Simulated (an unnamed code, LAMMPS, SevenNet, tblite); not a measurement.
## Anthracene C14H10, equilibrium volume per atom

Reference value: 9.51 Å³/atom (measured, temperature not stated, no zero-point or thermal correction, from a published cell, temperature and pressure not stated; as tabulated in Pia et al. (2024), arXiv:2402.13059).

Question: What do AIREBO CH.airebo, GFN1-xTB, SevenNet-0, LDA, PBE, r²SCAN, PBE0-D3(BJ) give, and how far is each from the reference?

Answer: 
| level (code) | value (Å³/atom) | difference (%) |
|---|---|---|
| AIREBO CH.airebo (LAMMPS) | 9.52 | +0.1 |
| GFN1-xTB (tblite) | 9.01 | -5.3 |
| SevenNet-0 (SevenNet) | 14.11 | +48 |
| LDA (unnamed code) | 8.63 | -9.3 |
| PBE (unnamed code) | 12.67 | +33 |
| r²SCAN (unnamed code) | 9.97 | +4.8 |
| PBE0-D3(BJ) (unnamed code) | 9.15 | -3.8 |

Leaving aside AIREBO CH.airebo, which can be fitted to such values or carry a doubt: The reference's temperature isn't stated, so close values are not ranked against it. Off by about 3.8 % or more (a bound picked here): GFN1-xTB (-5.3 %), SevenNet-0 (+48 %), LDA (-9.3 %), PBE (+33 %), r²SCAN (+4.8 %), PBE0-D3(BJ) (-3.8 %). PBE's very large miss comes from its lack of a dispersion term, without which it hardly binds the molecules to each other. SevenNet-0 was trained on PBE data without such a term and misses in the same direction.

The reference has no zero-point or thermal correction, while the calculations are for a static lattice, so the differences are not the levels' errors alone. A static lattice is as a rule a little smaller than the measured one.  GFN1-xTB: the method was fitted mainly to molecules. GFN1-xTB: the run uses a supercell at the zone centre in place of a k mesh. SevenNet-0: the cell moved over 20 % in volume from its start. LDA, PBE, r²SCAN: the cell comes from a level without a dispersion term, which matters for the spacing of layers, chains or molecules. K meshes differ between the levels. The unnamed code's density-functional and Hartree–Fock values are scalar-relativistic unless marked +SOC, with PAW data made under PBE.

Empirical potentials (AIREBO CH.airebo) are fitted to chosen data, which need not cover the solid at hand: agreement can be built in, and what lay outside the fit can be far off. Machine-learned potentials (SevenNet-0) are trained on DFT data, which may include these solids.

Differences are worked out from the printed values.

The unnamed code is a quantum-chemistry and plane-wave program.
